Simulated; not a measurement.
# AlSiH3 (triplet): PBE, r2SCAN, PBE0, B3LYP, r2SCANh, wB97M-V over a scan of the distance Al1–H4 along a hydrogen transfer, cc-pVTZ, part 2 of 3

Gaussian basis; cc-pVTZ, all electrons in the functionals. Earlier steps stand in the parts before.

### Step 15. PBE0, 1.927 Å

The input, in.yaml:

```yaml
crystal:
  periodic: [false, false, false]
  atoms:
    - {symbol: Al, position_ang: [-1.700017, 0.000000, 0.000000]}
    - {symbol: H, position_ang: [-2.492941, 1.373384, 0.000000]}
    - {symbol: H, position_ang: [-2.492941, -1.373384, 0.000000]}
    - {symbol: H, position_ang: [0.226983, 0.000000, 0.000000]}
    - {symbol: Si, position_ang: [1.803983, 0.000000, 0.000000]}
basis:
  gaussian: {orbitals: cc-pVTZ}
magnetization: {spin_polarized: true, initial_magnetization: 2}
hamiltonian: {xc: {name: PBE0}}
output: {forces: true, orbitals: {seedname: orbitals}}
```

On the command line:

```console
$ dft run in.yaml --threads 2 --pin off --events-out ev --progress --plain --max-ram 24576MiB --backend cuda --devices 0, --max-vram 18GiB
```

Log (excerpt; [...] marks lines left out):

```text
Functional definition: PBE0
  name "PBE0"
  cite "Adamo & Barone, J. Chem. Phys. 110, 6158 (1999) doi:10.1063/1.478522"
  cite "Perdew, Burke & Ernzerhof, Phys. Rev. Lett. 77, 3865 (1996) doi:10.1103/PhysRevLett.77.3865"
  parent pbe
[...]
749 factors; their error is unknown
[...]
mean field -14513.09518020 eV, -533.3464105431 hartree, gradient 4.4e-5 eV, S^2 2.009233; 5 other end points of the search recorded, 0 dependent functions left out
[...]
Atom 1 at    -2.492941     1.373384     0.000000 Å, force     0.347265     0.047689     0.000000 eV/Å
Atom 2 at    -2.492941    -1.373384     0.000000 Å, force     0.347265    -0.047689     0.000000 eV/Å
Atom 3 at     0.226983     0.000000     0.000000 Å, force    -2.620336     0.000000     0.000000 eV/Å
Atom 4 at     1.803983     0.000000     0.000000 Å, force     0.663267     0.000000    -0.000000 eV/Å
Dipole moment:    -0.700315    -0.000000    -0.000000 e Å
```

Wall time 3 s (1 × H100 (card shared with other runs) with 2 threads of AMD EPYC 7R13, shared host); peak host memory 0.79 GiB.

From the report: ⟨S²⟩ of the determinant 2.009 (pure triplet: 2.00).

From 1.586 Å: +7.3 kcal/mol.

### Step 16. PBE0, 2.064 Å

The input, in.yaml:

```yaml
crystal:
  periodic: [false, false, false]
  atoms:
    - {symbol: Al, position_ang: [-1.702394, 0.000000, 0.000000]}
    - {symbol: H, position_ang: [-2.495318, 1.373384, 0.000000]}
    - {symbol: H, position_ang: [-2.495318, -1.373384, 0.000000]}
    - {symbol: H, position_ang: [0.361606, 0.000000, 0.000000]}
    - {symbol: Si, position_ang: [1.801606, 0.000000, 0.000000]}
basis:
  gaussian: {orbitals: cc-pVTZ}
magnetization: {spin_polarized: true, initial_magnetization: 2}
hamiltonian: {xc: {name: PBE0}}
output: {orbitals: {seedname: orbitals}}
```

Launched as before.

Log (excerpt; [...] marks lines left out):

```text
Functional definition: PBE0
  name "PBE0"
  cite "Adamo & Barone, J. Chem. Phys. 110, 6158 (1999) doi:10.1063/1.478522"
  cite "Perdew, Burke & Ernzerhof, Phys. Rev. Lett. 77, 3865 (1996) doi:10.1103/PhysRevLett.77.3865"
  parent pbe
[...]
749 factors; their error is unknown
[...]
mean field -14512.60870403 eV, -533.3285328736 hartree, gradient 1.6e-5 eV, S^2 2.009519; 4 other end points of the search recorded, 0 dependent functions left out
reference -14512.60873605 eV, -533.3285340505 hartree; 16, 14 occupied and 94, 96 virtual orbitals, 749 factors
Total energy: -14512.60873605 eV, -533.3285340505 hartree
```

Run time: 6.5 s. Hardware: 1 × H100 (card shared with other runs) with 2 threads of AMD EPYC 7R13, shared host; peak host memory 0.79 GiB.

From the report: ⟨S²⟩ of the determinant 2.010 (pure triplet: 2.00).

From 1.586 Å: +18.5 kcal/mol.

### Step 17. B3LYP, 1.586 Å

The input, in.yaml:

```yaml
crystal:
  periodic: [false, false, false]
  atoms:
    - {symbol: Al, position_ang: [-1.694098, 0.000000, 0.000000]}
    - {symbol: H, position_ang: [-2.487021, 1.373384, 0.000000]}
    - {symbol: H, position_ang: [-2.487021, -1.373384, 0.000000]}
    - {symbol: H, position_ang: [-0.108250, 0.000000, 0.000000]}
    - {symbol: Si, position_ang: [1.809902, 0.000000, 0.000000]}
basis:
  gaussian: {orbitals: cc-pVTZ}
magnetization: {spin_polarized: true, initial_magnetization: 2}
hamiltonian: {xc: {name: B3LYP}}
```

Same command.

Log (excerpt; [...] marks lines left out):

```text
Functional definition: B3LYP
  name "B3LYP"
  cite "Stephens, Devlin, Chabalowski & Frisch, J. Phys. Chem. 98, 11623 (1994) doi:10.1021/j100096a001"
  cite "Becke, Phys. Rev. A 38, 3098 (1988) doi:10.1103/PhysRevA.38.3098"
  cite "Lee, Yang & Parr, Phys. Rev. B 37, 785 (1988) doi:10.1103/PhysRevB.37.785"
  cite "Vosko, Wilk & Nusair, Can. J. Phys. 58, 1200 (1980) doi:10.1139/p80-159"
[...]
749 factors; their error is unknown
[...]
mean field -14521.33139866 eV, -533.6490859887 hartree, gradient 2.3e-5 eV, S^2 2.005206; 1 other end points of the search recorded, 0 dependent functions left out
reference -14521.33164660 eV, -533.6490951005 hartree; 16, 14 occupied and 94, 96 virtual orbitals, 749 factors
Total energy: -14521.33164660 eV, -533.6490951005 hartree
```

Wall time 8 s (1 × H100 (card shared with other runs) with 2 threads of AMD EPYC 7R13, shared host); peak host memory 0.79 GiB.

From the report: ⟨S²⟩ of the determinant 2.005 (pure triplet: 2.00).

### Step 18. B3LYP, 1.654 Å

The input, in.yaml:

```yaml
crystal:
  periodic: [false, false, false]
  atoms:
    - {symbol: Al, position_ang: [-1.695280, 0.000000, 0.000000]}
    - {symbol: H, position_ang: [-2.488204, 1.373384, 0.000000]}
    - {symbol: H, position_ang: [-2.488204, -1.373384, 0.000000]}
    - {symbol: H, position_ang: [-0.041280, 0.000000, 0.000000]}
    - {symbol: Si, position_ang: [1.808720, 0.000000, 0.000000]}
basis:
  gaussian: {orbitals: cc-pVTZ}
magnetization: {spin_polarized: true, initial_magnetization: 2}
hamiltonian: {xc: {name: B3LYP}}
```

Launched as before.

Log (excerpt; [...] marks lines left out):

```text
Functional definition: B3LYP
  name "B3LYP"
  cite "Stephens, Devlin, Chabalowski & Frisch, J. Phys. Chem. 98, 11623 (1994) doi:10.1021/j100096a001"
  cite "Becke, Phys. Rev. A 38, 3098 (1988) doi:10.1103/PhysRevA.38.3098"
  cite "Lee, Yang & Parr, Phys. Rev. B 37, 785 (1988) doi:10.1103/PhysRevB.37.785"
  cite "Vosko, Wilk & Nusair, Can. J. Phys. 58, 1200 (1980) doi:10.1139/p80-159"
[...]
749 factors; their error is unknown
[...]
mean field -14521.35082242 eV, -533.6497997988 hartree, gradient 3.2e-5 eV, S^2 2.005351; 1 other end points of the search recorded, 0 dependent functions left out
reference -14521.35106933 eV, -533.6498088726 hartree; 16, 14 occupied and 94, 96 virtual orbitals, 749 factors
Total energy: -14521.35106933 eV, -533.6498088726 hartree
```

Run time: 2.8 s. Hardware: 1 × H100 (card shared with other runs) with 2 threads of AMD EPYC 7R13, shared host; peak host memory 0.78 GiB.

From the report: ⟨S²⟩ of the determinant 2.005 (pure triplet: 2.00).

From 1.586 Å: -0.4 kcal/mol.

### Step 19. B3LYP, 1.791 Å

The input, in.yaml:

```yaml
crystal:
  periodic: [false, false, false]
  atoms:
    - {symbol: Al, position_ang: [-1.697657, 0.000000, 0.000000]}
    - {symbol: H, position_ang: [-2.490581, 1.373384, 0.000000]}
    - {symbol: H, position_ang: [-2.490581, -1.373384, 0.000000]}
    - {symbol: H, position_ang: [0.093343, 0.000000, 0.000000]}
    - {symbol: Si, position_ang: [1.806343, 0.000000, 0.000000]}
basis:
  gaussian: {orbitals: cc-pVTZ}
magnetization: {spin_polarized: true, initial_magnetization: 2}
hamiltonian: {xc: {name: B3LYP}}
```

Launched as before.

Log (excerpt; [...] marks lines left out):

```text
Functional definition: B3LYP
  name "B3LYP"
  cite "Stephens, Devlin, Chabalowski & Frisch, J. Phys. Chem. 98, 11623 (1994) doi:10.1021/j100096a001"
  cite "Becke, Phys. Rev. A 38, 3098 (1988) doi:10.1103/PhysRevA.38.3098"
  cite "Lee, Yang & Parr, Phys. Rev. B 37, 785 (1988) doi:10.1103/PhysRevB.37.785"
  cite "Vosko, Wilk & Nusair, Can. J. Phys. 58, 1200 (1980) doi:10.1139/p80-159"
[...]
749 factors; their error is unknown
[...]
mean field -14521.24962939 eV, -533.6460810235 hartree, gradient 8.8e-6 eV, S^2 2.005603; 1 other end points of the search recorded, 0 dependent functions left out
reference -14521.24987402 eV, -533.6460900134 hartree; 16, 14 occupied and 94, 96 virtual orbitals, 749 factors
Total energy: -14521.24987402 eV, -533.6460900134 hartree
```

Wall time 3.7 s (1 × H100 (card shared with other runs) with 2 threads of AMD EPYC 7R13, shared host); peak host memory 0.79 GiB.

From the report: ⟨S²⟩ of the determinant 2.006 (pure triplet: 2.00).

From 1.586 Å: +1.9 kcal/mol.

### Step 20. B3LYP, 1.927 Å

The input, in.yaml:

```yaml
crystal:
  periodic: [false, false, false]
  atoms:
    - {symbol: Al, position_ang: [-1.700017, 0.000000, 0.000000]}
    - {symbol: H, position_ang: [-2.492941, 1.373384, 0.000000]}
    - {symbol: H, position_ang: [-2.492941, -1.373384, 0.000000]}
    - {symbol: H, position_ang: [0.226983, 0.000000, 0.000000]}
    - {symbol: Si, position_ang: [1.803983, 0.000000, 0.000000]}
basis:
  gaussian: {orbitals: cc-pVTZ}
magnetization: {spin_polarized: true, initial_magnetization: 2}
hamiltonian: {xc: {name: B3LYP}}
```

Same command.

Log (excerpt; [...] marks lines left out):

```text
Functional definition: B3LYP
  name "B3LYP"
  cite "Stephens, Devlin, Chabalowski & Frisch, J. Phys. Chem. 98, 11623 (1994) doi:10.1021/j100096a001"
  cite "Becke, Phys. Rev. A 38, 3098 (1988) doi:10.1103/PhysRevA.38.3098"
  cite "Lee, Yang & Parr, Phys. Rev. B 37, 785 (1988) doi:10.1103/PhysRevB.37.785"
  cite "Vosko, Wilk & Nusair, Can. J. Phys. 58, 1200 (1980) doi:10.1139/p80-159"
[...]
749 factors; their error is unknown
[...]
mean field -14520.98709897 eV, -533.6364332085 hartree, gradient 1.9e-5 eV, S^2 2.005819; 9 other end points of the search recorded, 0 dependent functions left out
reference -14520.98734200 eV, -533.6364421396 hartree; 16, 14 occupied and 94, 96 virtual orbitals, 749 factors
Total energy: -14520.98734200 eV, -533.6364421396 hartree
```

It took 4.6 s on 1 × H100 (card shared with other runs) with 2 threads of AMD EPYC 7R13, shared host; peak host memory 0.79 GiB.

From the report: ⟨S²⟩ of the determinant 2.006 (pure triplet: 2.00).

From 1.586 Å: +7.9 kcal/mol.

### Step 21. B3LYP, 2.064 Å

The input, in.yaml:

```yaml
crystal:
  periodic: [false, false, false]
  atoms:
    - {symbol: Al, position_ang: [-1.702394, 0.000000, 0.000000]}
    - {symbol: H, position_ang: [-2.495318, 1.373384, 0.000000]}
    - {symbol: H, position_ang: [-2.495318, -1.373384, 0.000000]}
    - {symbol: H, position_ang: [0.361606, 0.000000, 0.000000]}
    - {symbol: Si, position_ang: [1.801606, 0.000000, 0.000000]}
basis:
  gaussian: {orbitals: cc-pVTZ}
magnetization: {spin_polarized: true, initial_magnetization: 2}
hamiltonian: {xc: {name: B3LYP}}
```

Same command.

Log (excerpt; [...] marks lines left out):

```text
Functional definition: B3LYP
  name "B3LYP"
  cite "Stephens, Devlin, Chabalowski & Frisch, J. Phys. Chem. 98, 11623 (1994) doi:10.1021/j100096a001"
  cite "Becke, Phys. Rev. A 38, 3098 (1988) doi:10.1103/PhysRevA.38.3098"
  cite "Lee, Yang & Parr, Phys. Rev. B 37, 785 (1988) doi:10.1103/PhysRevB.37.785"
  cite "Vosko, Wilk & Nusair, Can. J. Phys. 58, 1200 (1980) doi:10.1139/p80-159"
[...]
749 factors; their error is unknown
[...]
mean field -14520.51435095 eV, -533.6190600393 hartree, gradient 8.8e-6 eV, S^2 2.006064; 14 other end points of the search recorded, 0 dependent functions left out
reference -14520.51459239 eV, -533.6190689120 hartree; 16, 14 occupied and 94, 96 virtual orbitals, 749 factors
Total energy: -14520.51459239 eV, -533.6190689120 hartree
```

It took 12 s on 1 × H100 (card shared with other runs) with 2 threads of AMD EPYC 7R13, shared host; peak host memory 0.8 GiB.

From the report: ⟨S²⟩ of the determinant 2.006 (pure triplet: 2.00).

From 1.586 Å: +18.8 kcal/mol.

### Step 22. r2SCANh, 1.586 Å

The input, in.yaml:

```yaml
crystal:
  periodic: [false, false, false]
  atoms:
    - {symbol: Al, position_ang: [-1.694098, 0.000000, 0.000000]}
    - {symbol: H, position_ang: [-2.487021, 1.373384, 0.000000]}
    - {symbol: H, position_ang: [-2.487021, -1.373384, 0.000000]}
    - {symbol: H, position_ang: [-0.108250, 0.000000, 0.000000]}
    - {symbol: Si, position_ang: [1.809902, 0.000000, 0.000000]}
basis:
  gaussian: {orbitals: cc-pVTZ}
magnetization: {spin_polarized: true, initial_magnetization: 2}
hamiltonian: {xc: {name: r2SCANh}}
```

The command is unchanged.

Log (excerpt; [...] marks lines left out):

```text
Functional definition: r2SCANh
  name "r2SCANh"
  cite "Bursch, Neugebauer, Ehlert & Grimme, J. Chem. Phys. 156, 134105 (2022) doi:10.1063/5.0086040"
  cite "Furness, Kaplan, Ning, Perdew & Sun, J. Phys. Chem. Lett. 11, 8208 (2020) doi:10.1021/acs.jpclett.0c02405"
  cite "Furness, Kaplan, Ning, Perdew & Sun, J. Phys. Chem. Lett. 11, 9248 (2020) doi:10.1021/acs.jpclett.0c03077"
  parent r2scan
[...]
728 factors; their error is unknown
[...]
mean field -14518.31861419 eV, -533.5383682018 hartree, gradient 6.4e-5 eV, S^2 2.014601; 1 other end points of the search recorded, 0 dependent functions left out
reference -14518.31862921 eV, -533.5383687537 hartree; 16, 14 occupied and 94, 96 virtual orbitals, 728 factors
Total energy: -14518.31862921 eV, -533.5383687537 hartree
```

It took 9.5 s on 1 × H100 (card shared with other runs) with 2 threads of AMD EPYC 7R13, shared host; peak host memory 0.81 GiB.

From the report: ⟨S²⟩ of the determinant 2.015 (pure triplet: 2.00).

### Step 23. r2SCANh, 1.654 Å

The input, in.yaml:

```yaml
crystal:
  periodic: [false, false, false]
  atoms:
    - {symbol: Al, position_ang: [-1.695280, 0.000000, 0.000000]}
    - {symbol: H, position_ang: [-2.488204, 1.373384, 0.000000]}
    - {symbol: H, position_ang: [-2.488204, -1.373384, 0.000000]}
    - {symbol: H, position_ang: [-0.041280, 0.000000, 0.000000]}
    - {symbol: Si, position_ang: [1.808720, 0.000000, 0.000000]}
basis:
  gaussian: {orbitals: cc-pVTZ}
magnetization: {spin_polarized: true, initial_magnetization: 2}
hamiltonian: {xc: {name: r2SCANh}}
```

Same command.

Log (excerpt; [...] marks lines left out):

```text
Functional definition: r2SCANh
  name "r2SCANh"
  cite "Bursch, Neugebauer, Ehlert & Grimme, J. Chem. Phys. 156, 134105 (2022) doi:10.1063/5.0086040"
  cite "Furness, Kaplan, Ning, Perdew & Sun, J. Phys. Chem. Lett. 11, 8208 (2020) doi:10.1021/acs.jpclett.0c02405"
  cite "Furness, Kaplan, Ning, Perdew & Sun, J. Phys. Chem. Lett. 11, 9248 (2020) doi:10.1021/acs.jpclett.0c03077"
  parent r2scan
[...]
728 factors; their error is unknown
[...]
mean field -14518.35275807 eV, -533.5396229662 hartree, gradient 7.7e-5 eV, S^2 2.014887; 1 other end points of the search recorded, 0 dependent functions left out
reference -14518.35277313 eV, -533.5396235197 hartree; 16, 14 occupied and 94, 96 virtual orbitals, 728 factors
Total energy: -14518.35277313 eV, -533.5396235197 hartree
```

It took 10 s on 1 × H100 (card shared with other runs) with 2 threads of AMD EPYC 7R13, shared host; peak host memory 0.81 GiB.

From the report: ⟨S²⟩ of the determinant 2.015 (pure triplet: 2.00).

From 1.586 Å: -0.8 kcal/mol.

### Step 24. r2SCANh, 1.791 Å

The input, in.yaml:

```yaml
crystal:
  periodic: [false, false, false]
  atoms:
    - {symbol: Al, position_ang: [-1.697657, 0.000000, 0.000000]}
    - {symbol: H, position_ang: [-2.490581, 1.373384, 0.000000]}
    - {symbol: H, position_ang: [-2.490581, -1.373384, 0.000000]}
    - {symbol: H, position_ang: [0.093343, 0.000000, 0.000000]}
    - {symbol: Si, position_ang: [1.806343, 0.000000, 0.000000]}
basis:
  gaussian: {orbitals: cc-pVTZ}
magnetization: {spin_polarized: true, initial_magnetization: 2}
hamiltonian: {xc: {name: r2SCANh}}
```

The command is unchanged.

Log (excerpt; [...] marks lines left out):

```text
Functional definition: r2SCANh
  name "r2SCANh"
  cite "Bursch, Neugebauer, Ehlert & Grimme, J. Chem. Phys. 156, 134105 (2022) doi:10.1063/5.0086040"
  cite "Furness, Kaplan, Ning, Perdew & Sun, J. Phys. Chem. Lett. 11, 8208 (2020) doi:10.1021/acs.jpclett.0c02405"
  cite "Furness, Kaplan, Ning, Perdew & Sun, J. Phys. Chem. Lett. 11, 9248 (2020) doi:10.1021/acs.jpclett.0c03077"
  parent r2scan
[...]
728 factors; their error is unknown
[...]
mean field -14518.27540067 eV, -533.5367801343 hartree, gradient 4.5e-5 eV, S^2 2.015123; 4 other end points of the search recorded, 0 dependent functions left out
reference -14518.27541581 eV, -533.5367806907 hartree; 16, 14 occupied and 94, 96 virtual orbitals, 728 factors
Total energy: -14518.27541581 eV, -533.5367806907 hartree
```

Wall time 7 s (1 × H100 (card shared with other runs) with 2 threads of AMD EPYC 7R13, shared host); peak host memory 0.83 GiB.

From the report: ⟨S²⟩ of the determinant 2.015 (pure triplet: 2.00).

From 1.586 Å: +1.0 kcal/mol.

### Step 25. r2SCANh, 1.927 Å

The input, in.yaml:

```yaml
crystal:
  periodic: [false, false, false]
  atoms:
    - {symbol: Al, position_ang: [-1.700017, 0.000000, 0.000000]}
    - {symbol: H, position_ang: [-2.492941, 1.373384, 0.000000]}
    - {symbol: H, position_ang: [-2.492941, -1.373384, 0.000000]}
    - {symbol: H, position_ang: [0.226983, 0.000000, 0.000000]}
    - {symbol: Si, position_ang: [1.803983, 0.000000, 0.000000]}
basis:
  gaussian: {orbitals: cc-pVTZ}
magnetization: {spin_polarized: true, initial_magnetization: 2}
hamiltonian: {xc: {name: r2SCANh}}
```

Same command.

Log (excerpt; [...] marks lines left out):

```text
Functional definition: r2SCANh
  name "r2SCANh"
  cite "Bursch, Neugebauer, Ehlert & Grimme, J. Chem. Phys. 156, 134105 (2022) doi:10.1063/5.0086040"
  cite "Furness, Kaplan, Ning, Perdew & Sun, J. Phys. Chem. Lett. 11, 8208 (2020) doi:10.1021/acs.jpclett.0c02405"
  cite "Furness, Kaplan, Ning, Perdew & Sun, J. Phys. Chem. Lett. 11, 9248 (2020) doi:10.1021/acs.jpclett.0c03077"
  parent r2scan
[...]
728 factors; their error is unknown
[...]
mean field -14518.02623941 eV, -533.5276236268 hartree, gradient 3.2e-5 eV, S^2 2.015042; 12 other end points of the search recorded, 0 dependent functions left out
reference -14518.02625460 eV, -533.5276241849 hartree; 16, 14 occupied and 94, 96 virtual orbitals, 728 factors
Total energy: -14518.02625460 eV, -533.5276241849 hartree
```

Wall time 8 s (1 × H100 (card shared with other runs) with 2 threads of AMD EPYC 7R13, shared host); peak host memory 0.83 GiB.

From the report: ⟨S²⟩ of the determinant 2.015 (pure triplet: 2.00).

From 1.586 Å: +6.7 kcal/mol.

### Step 26. r2SCANh, 2.064 Å

The input, in.yaml:

```yaml
crystal:
  periodic: [false, false, false]
  atoms:
    - {symbol: Al, position_ang: [-1.702394, 0.000000, 0.000000]}
    - {symbol: H, position_ang: [-2.495318, 1.373384, 0.000000]}
    - {symbol: H, position_ang: [-2.495318, -1.373384, 0.000000]}
    - {symbol: H, position_ang: [0.361606, 0.000000, 0.000000]}
    - {symbol: Si, position_ang: [1.801606, 0.000000, 0.000000]}
basis:
  gaussian: {orbitals: cc-pVTZ}
magnetization: {spin_polarized: true, initial_magnetization: 2}
hamiltonian: {xc: {name: r2SCANh}}
```

Launched as before.

Log (excerpt; [...] marks lines left out):

```text
Functional definition: r2SCANh
  name "r2SCANh"
  cite "Bursch, Neugebauer, Ehlert & Grimme, J. Chem. Phys. 156, 134105 (2022) doi:10.1063/5.0086040"
  cite "Furness, Kaplan, Ning, Perdew & Sun, J. Phys. Chem. Lett. 11, 8208 (2020) doi:10.1021/acs.jpclett.0c02405"
  cite "Furness, Kaplan, Ning, Perdew & Sun, J. Phys. Chem. Lett. 11, 9248 (2020) doi:10.1021/acs.jpclett.0c03077"
  parent r2scan
[...]
728 factors; their error is unknown
[...]
mean field -14517.55461013 eV, -533.5102915703 hartree, gradient 3.5e-6 eV, S^2 2.014936; 15 other end points of the search recorded, 0 dependent functions left out
reference -14517.55462530 eV, -533.5102921279 hartree; 16, 14 occupied and 94, 96 virtual orbitals, 728 factors
Total energy: -14517.55462530 eV, -533.5102921279 hartree
```

Run time: 11 s. Hardware: 1 × H100 (card shared with other runs) with 2 threads of AMD EPYC 7R13, shared host; peak host memory 0.84 GiB.

From the report: ⟨S²⟩ of the determinant 2.015 (pure triplet: 2.00).

From 1.586 Å: +17.6 kcal/mol.

### Step 27. wB97M-V, 1.586 Å

The input, in.yaml:

```yaml
crystal:
  periodic: [false, false, false]
  atoms:
    - {symbol: Al, position_ang: [-1.694098, 0.000000, 0.000000]}
    - {symbol: H, position_ang: [-2.487021, 1.373384, 0.000000]}
    - {symbol: H, position_ang: [-2.487021, -1.373384, 0.000000]}
    - {symbol: H, position_ang: [-0.108250, 0.000000, 0.000000]}
    - {symbol: Si, position_ang: [1.809902, 0.000000, 0.000000]}
basis:
  gaussian: {orbitals: cc-pVTZ}
magnetization: {spin_polarized: true, initial_magnetization: 2}
hamiltonian: {xc: {name: wB97M-V}}
output: {orbitals: {seedname: orbitals}}
```

Same command.

Log (excerpt; [...] marks lines left out):

```text
Functional definition: wB97M-V
  name "wB97M-V"
  cite "Mardirossian & Head-Gordon, J. Chem. Phys. 144, 214110 (2016) doi:10.1063/1.4952647"
  cite "Becke, J. Chem. Phys. 107, 8554 (1997) doi:10.1063/1.475007"
  cite "Vydrov & Van Voorhis, J. Chem. Phys. 133, 244103 (2010) doi:10.1063/1.3521275"
  # Of w^i u^j: cxij and so on, Table III.
[...]
  gx(w, u) = 1 - cx + cx01*u + cx10*w
[...]
      + integral(e_c_pw_mod_opposite_spin*gos(b97_w_opposite, b97_u_opposite)) + vv10(b, c)
737 factors; their error is unknown
178 factors; integrals over basis functions are off by at most 1.2e-4 eV
[...]
mean field -14518.58483404 eV, -533.5481516007 hartree, gradient 4.1e-5 eV, S^2 2.003169; 2 other end points of the search recorded, 0 dependent functions left out
reference -14518.58488032 eV, -533.5481533014 hartree; 16, 14 occupied and 94, 96 virtual orbitals, 737 factors
Total energy: -14518.58488032 eV, -533.5481533014 hartree
```

Wall time 8 s (1 × H100 (card shared with other runs) with 2 threads of AMD EPYC 7R13, shared host); peak host memory 0.86 GiB.

From the report: ⟨S²⟩ of the determinant 2.003 (pure triplet: 2.00).

(Part 2 of 3 ends here.)
